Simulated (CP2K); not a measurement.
# C2H8Si (SMILES C[SiH2]C) at PBE0/def2-SVP

Aim: the energy change on altering one bond length of C2H8Si at PBE0/def2-SVP, from 2 runs. 

The calculation is run with CP2K 2026.2.

1 further run of the same task is left out (it didn't finish).

**The experiment to reproduce.**

From NIST CCCBDB, for the gas: dipole moment 0.75 D.

The runs below are set against these values where they give the same quantity.

## 1. The structure to begin with

The species is C2H8Si (11 atoms), meant as a singlet with charge 0. As SMILES, `C[SiH2]C`. The shape is that of a PBE0-D4/def2-TZVP optimisation.

Bond lengths: C1–Si2 1.872 Å, Si2–C3 1.872 Å, C1–H4 1.092 Å, C1–H5 1.093 Å, C1–H6 1.093 Å, Si2–H7 1.491 Å, Si2–H8 1.491 Å, C3–H9 1.093 Å, C3–H10 1.092 Å, C3–H11 1.093 Å. Some angles: C1–Si2–C3 111.5°, C1–Si2–H7 109.5°, C1–Si2–H8 109.5°, C3–Si2–H7 109.5°, C3–Si2–H8 109.5°, Si2–C1–H4 111.0°, Si2–C1–H5 110.9°, Si2–C1–H6 110.9°, Si2–C3–H9 110.9°, Si2–C3–H10 111.0°.

## 2. The energy at PBE0/def2-SVP

File qs.inp:

```
&FORCE_EVAL
  METHOD QUICKSTEP
  &DFT
    BASIS_SET_FILE_NAME ./def2_svp.basis
    POTENTIAL_FILE_NAME POTENTIAL
    &QS
      METHOD GAPW
      EPS_DEFAULT 1.0E-10
    &END QS
    &MGRID
      CUTOFF 280
      REL_CUTOFF 50
      NGRIDS 4
    &END MGRID
    # isolated system
    &POISSON
      PERIODIC NONE
      POISSON_SOLVER MULTIPOLE
    &END POISSON
    &SCF
      SCF_GUESS ATOMIC
      EPS_SCF 1.0E-07
      MAX_SCF 100
      ADDED_MOS 10
      &DIAGONALIZATION
        ALGORITHM STANDARD
      &END DIAGONALIZATION
      &MIXING
        METHOD DIRECT_P_MIXING
        ALPHA 0.4
      &END MIXING
    &END SCF
    &XC
      &XC_FUNCTIONAL
        &HYB_GGA_XC_PBEH
        &END HYB_GGA_XC_PBEH
      &END XC_FUNCTIONAL
      &HF
        FRACTION 0.25
        &SCREENING
          EPS_SCHWARZ 1.0E-10
        &END SCREENING
        &MEMORY
          MAX_MEMORY 1050
        &END MEMORY
      &END HF
    &END XC
    &PRINT
      &MOMENTS
        PERIODIC F
        REFERENCE COM
        MAX_MOMENT 1
      &END MOMENTS
      &MO ON
        ENERGIES T
        OCCUPATION_NUMBERS T
        NDIGITS 6
        &EACH
          QS_SCF 0
        &END EACH
        ADD_LAST NUMERIC
      &END MO
      &LOWDIN ON
      &END LOWDIN
      &HIRSHFELD OFF
      &END HIRSHFELD
    &END PRINT
  &END DFT
  &SUBSYS
    # vacuum box
    &CELL
      ABC 11.1 10.2 10
      PERIODIC NONE
    &END CELL
    &COORD
      C      4.478600     6.026850     4.217550
      Si     5.219600     4.406450     4.791150
      C      6.875400     4.667350     5.624450
      H      3.513000     5.866550     3.732650
      H      5.137100     6.524250     3.500950
      H      4.323900     6.704550     5.060850
      H      5.388900     3.495450     3.622650
      H      4.283700     3.740350     5.742050
      H      7.587000     5.134850     4.939150
      H      7.301400     3.717650     5.956150
      H      6.773600     5.314850     6.499050
    &END COORD
    &KIND C
      BASIS_SET def2-SVP
      POTENTIAL ALL
      LEBEDEV_GRID 194
      RADIAL_GRID 100
    &END KIND
    &KIND Si
      BASIS_SET def2-SVP
      POTENTIAL ALL
      LEBEDEV_GRID 194
      RADIAL_GRID 100
    &END KIND
    &KIND H
      BASIS_SET def2-SVP
      POTENTIAL ALL
      LEBEDEV_GRID 194
      RADIAL_GRID 100
    &END KIND
  &END SUBSYS
&END FORCE_EVAL
&GLOBAL
  PROJECT_NAME qs
  RUN_TYPE ENERGY
  PRINT_LEVEL MEDIUM
&END GLOBAL
```

On the command line:

```
$ OMP_NUM_THREADS=1 cp2k.psmp -i qs.inp -o qs.out
```

The log of the run:

```text
CP2K| version string:                                       CP2K version 2026.2
 CP2K| Input file name                                                    qs.inp

 GLOBAL| Basis set file name                                    ./def2_svp.basis
 GLOBAL| Potential file name                                           POTENTIAL
 GLOBAL| Coordinate file name                                      __STD_INPUT__
 GLOBAL| Method name                                                        CP2K
 GLOBAL| Project name                                                         qs
 GLOBAL| Run type                                                         ENERGY
 GLOBAL| FFT library                                                       FFTW3
 GLOBAL| Diagonalization library                                       ScaLAPACK
 GLOBAL| Global print level                                               MEDIUM
 GLOBAL| Total number of message passing processes                             1
 GLOBAL| Number of threads for this process                                    1
 GLOBAL| CPU model name                                                  UNKNOWN

 CELL| Volume [angstrom^3]:                                          1132.200000
 CELL| Vector a [angstrom]:      11.100     0.000     0.000   |a| =    11.100000
 CELL| Vector b [angstrom]:       0.000    10.200     0.000   |b| =    10.200000
 CELL| Vector c [angstrom]:       0.000     0.000    10.000   |c| =    10.000000
 CELL| Angle (b,c), alpha [degree]:                                    90.000000
 CELL| Angle (a,c), beta  [degree]:                                    90.000000
 CELL| Angle (a,b), gamma [degree]:                                    90.000000
 CELL| Numerically orthorhombic:                                             YES
 CELL| Periodicity                                                          NONE

 GENERATE|  Preliminary Number of Bonds generated:                             0
 GENERATE|  Achieved consistency in connectivity generation.

 PW_GRID| Information for grid number                                          1
 PW_GRID| Cutoff [a.u.]                                                     25.8
 PW_GRID| spherical cutoff:                                                   NO
 PW_GRID|   Bounds   1              0      49                Points:          50
 PW_GRID|   Bounds   2              0      49                Points:          50
 PW_GRID|   Bounds   3              0      49                Points:          50
 PW_GRID| Volume element (a.u.^3)  0.6112E-01     Volume (a.u.^3)      7640.4644
 PW_GRID| Grid span                                                    HALFSPACE

 DFT| Spin restricted Kohn-Sham (RKS) calculation                            RKS
 DFT| Multiplicity                                                             1
 DFT| Number of spin states                                                    1
 DFT| Charge                                                                   0
 DFT| Self-interaction correction (SIC)                                       NO
 DFT| Cutoffs: density                                              1.000000E-10
 DFT|          gradient                                             1.000000E-10
 DFT|          tau                                                  1.000000E-10
 DFT|          cutoff_smoothing_range                               0.000000E+00
 DFT| XC density smoothing                                                  NONE
 DFT| XC derivatives                                                          PW

 FUNCTIONAL| HYB_GGA_XC_PBEH:
 FUNCTIONAL| {scale=1.000, spin-unpolarized}

[... 215 lines left out ...]
  Step     Update method      Time    Convergence         Total energy    Change
[... 1 line left out ...]
  Decoupling Energy:                                               0.0000061069
[... 2 lines left out ...]
  Decoupling Energy:                                               0.0000001270
[... 1 line left out ...]
  Decoupling Energy:                                              -0.0000002676
[... 1 line left out ...]
  Decoupling Energy:                                               0.0000038534
[... 1 line left out ...]
  Decoupling Energy:                                               0.0000066534
[... 1 line left out ...]
  Decoupling Energy:                                               0.0000081517
     6 DIIS/Diag.  0.20E-02    1.6     0.05261708      -370.1638953906  8.01E-03
  Decoupling Energy:                                               0.0000100011
     7 DIIS/Diag.  0.26E-03    1.6     0.00065218      -370.1544540521  9.44E-03
  Decoupling Energy:                                               0.0000099757
     8 DIIS/Diag.  0.59E-04    1.6     0.00016521      -370.1544543174 -2.65E-07
  Decoupling Energy:                                               0.0000099976
     9 DIIS/Diag.  0.58E-04    1.6     0.00009351      -370.1544543164  9.94E-10
  Decoupling Energy:                                               0.0000099763
    10 DIIS/Diag.  0.77E-05    1.6     0.00000711      -370.1544543267 -1.02E-08
  Decoupling Energy:                                               0.0000099793
    11 DIIS/Diag.  0.26E-05    1.6     0.00000147      -370.1544543268 -1.04E-10
  Decoupling Energy:                                               0.0000099797
    12 DIIS/Diag.  0.64E-06    1.6     0.00000038      -370.1544543268 -9.04E-12
  Decoupling Energy:                                               0.0000099793
    13 DIIS/Diag.  0.84E-07    1.6     0.00000013      -370.1544543268  0.00E+00
  Decoupling Energy:                                               0.0000099794
    14 DIIS/Diag.  0.14E-07    1.6     0.00000001      -370.1544543268 -5.68E-14

  *** SCF run converged in    14 steps ***

  Electronic density on regular grids:        -23.8503358861       10.1496641139
  Core density on regular grids:               34.0000000000        0.0000000000
  Hard and soft densities (Lebedev):          -57.9737526456      -47.8240889013
  Total Rho_soft + Rho1_hard - Rho1_soft      -33.9999996304
  Total charge density (r-space):               0.0000003696
  Total Rho_soft + Rho0_soft (g-space):         0.0000002888

  Overlap energy of the core charge distribution:               0.00000497276406
  Self energy of the core charge distribution:               -195.16969215378512
  Core Hamiltonian energy:                                   -172.35650691322235
  Hartree energy:                                              53.97689393162286
  Exchange-correlation energy:                                 -8.36685318095899
  Hartree-Fock Exchange energy:                                -8.38627059387546

  GAPW| Exc from hard and soft atomic rho1:                   -17.76745021918432
  GAPW| local Eh = 1 center integrals:                        -22.08458017013069

  Total energy:                                              -370.15445432676995

 MO| EIGENVALUES AND OCCUPATION NUMBERS
 MO|
 MO|  Index      Eigenvalue [a.u.]        Eigenvalue [eV]             Occupation
 MO|      1             -66.221328           -1801.973966               2.000000
 MO|      2             -10.216143            -277.995389               2.000000
 MO|      3             -10.216108            -277.994429               2.000000
[... 23 lines of this table left out ...]
 MO|     27               0.162117               4.411440               0.000000
 MO| Sum:                                                              34.000000
 MO| E(Fermi):           -0.324051 a.u.         -8.817881 eV
 MO| Band gap:            0.383825 a.u.         10.444417 eV

 !-----------------------------------------------------------------------------!
                     Mulliken Population Analysis

 #  Atom  Element  Kind  Atomic population                           Net charge
       1     C        1          6.349831                             -0.349831
       2     Si       2         13.570489                              0.429511
       3     C        1          6.349802                             -0.349802
[... 7 lines of this table left out ...]
      11     H        3          0.927555                              0.072445
 # Total charge                             34.000000                  0.000000

 !-----------------------------------------------------------------------------!

 LOWDIN POPULATION ANALYSIS

 #  Atom  Element  Kind  Atomic population                           Net charge
       1     C        1          6.270393                             -0.270393
       2     Si       2         13.493313                              0.506687
       3     C        1          6.270424                             -0.270424
[... 7 lines of this table left out ...]
      11     H        3          0.960334                              0.039666
 # Total charge                             34.000000                 -0.000000

 ELECTRIC/MAGNETIC MOMENTS
  Reference Point [Bohr]             10.28946574      9.20272419      9.17485116
  Charges
    Electronic=    -34.00000000    Core=    34.00000000    Total=     0.00000000
  Dipoles are based on the traditional operator.
  Dipole moment [Debye]
    X=  0.3519762E+00 Y=  0.7270972E+00 Z=  0.9992948E-01  Total=      0.8139677

 ENERGY| Total FORCE_EVAL ( QS ) energy [hartree]           -370.154454326769951

 MEMORY| Estimated peak process memory [MiB]                                 710

 -------------------------------------------------------------------------------
 ----                             MULTIGRID INFO                            ----
 -------------------------------------------------------------------------------
 count for grid        1:           4786          cutoff [a.u.]          140.00
 count for grid        2:           1054          cutoff [a.u.]           46.67
 count for grid        3:            627          cutoff [a.u.]           15.56
 count for grid        4:             60          cutoff [a.u.]            5.19
 total gridlevel count  :           6527

 -------------------------------------------------------------------------------
 -                                                                             -
 -                                T I M I N G                                  -
 -                                                                             -
 -------------------------------------------------------------------------------
 SUBROUTINE                       CALLS  ASD         SELF TIME        TOTAL TIME
                                MAXIMUM       AVERAGE  MAXIMUM  AVERAGE  MAXIMUM
 CP2K                                 1  1.0    0.030    0.030   25.985   25.985
 qs_energies                          1  2.0    0.000    0.000   25.606   25.606
 scf_env_do_scf                       1  3.0    0.000    0.000   25.395   25.395
 scf_env_do_scf_inner_loop           14  4.0    0.001    0.001   25.395   25.395
 qs_ks_update_qs_env                 14  5.0    0.000    0.000   23.673   23.673
 rebuild_ks_matrix                   14  6.0    0.000    0.000   23.672   23.672
 qs_ks_build_kohn_sham_matrix        14  7.0    0.002    0.002   23.672   23.672
 qs_vxc_create                       14  8.0    0.000    0.000   11.313   11.313
 xc_vxc_pw_create                    14  9.0    0.092    0.092   11.313   11.313
 xc_functional_eval                 322 10.0    0.002    0.002    9.549    9.549
 libxc_lda_eval                     322 11.0    9.543    9.543    9.547    9.547
 xc_rho_set_and_dset_create          14 10.0    0.065    0.065    8.621    8.621
 fft_wrap_pw1pw2                    257 10.3    0.004    0.004    6.741    6.741
 fft_wrap_pw1pw2_140                170 11.7    0.059    0.059    6.524    6.524
 hfx_ks_matrix                       14  8.0    0.000    0.000    4.736    4.736
 -------------------------------------------------------------------------------

 -------------------------------------------------------------------------------
```

Run time: 26 s. Hardware: 1 thread of Arm Neoverse V1, shared host; peak memory 0.69 GiB.

(Continued in part 2 of 2.)
